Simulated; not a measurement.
With DFT-PBE+D3(BJ) with PAW potentials, Co in the hcp (Mg type) structure (P6_3/mmc) relaxes to a = 2.470 Å, c = 3.990 Å. Co has 12 nearest neighbours from 2.45 Å (anticuboctahedral).

Electronic character: metallic (no gap). The magnetic state found is ferromagnetic.

Measured, for comparison: V (Å³/atom) 10.96 [static lattice; 0 K; as given in K. Lejaeghere, V. Van Speybroeck, G. Van Oost et al., Critical reviews in solid state and materials sciences (2013), arXiv:1204.2733] against 10.54. The calculation is for a static lattice.

The cell was relaxed with PBE+D3(BJ) under the symmetry of its start. Magnetic state: ferromagnetic, chosen from 5 collinear starts compared on coarse meshes (ties went to the first, and starts can fall back to one state), not a proven ground state. Textbook magnetic order: ferromagnetic. The pairwise dispersion correction was not fitted to metals. Axis ratios of metals converge slowly with the k-mesh, so a and c are less sure than the volume.

Potentials: the earlier of the program's two PAW sets.
